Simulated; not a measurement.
KBr in the rock salt structure; conventional cell a = 6.5496 Å, b = 6.5496 Å, c = 6.5496 Å, α = 90.00°, β = 90.00°, γ = 90.00°.

**Question.** Estimate the lattice thermal conductivity at 300 K from a three-phonon Boltzmann calculation with natural isotopes, PBEsol functional, plane-wave PAW (third-order constants from a 54-atom supercell out to 6.9 Å, harmonic mesh 6×6×6, k mesh 6×6×6, scattering mesh 13×13×13).

**Answer.** κ = 3.0 W/(m K). Four-phonon, boundary and defect scattering are left out; adding them would lower the computed value.

Computed at 300 K against measurement: lattice thermal conductivity 3.0 computed, 3.4 measured W/(m K) (-11 %; Cormac Toher, Corey Oses, Jose J. Plata et al., Physical Review Materials (2017), arXiv:1611.05714).
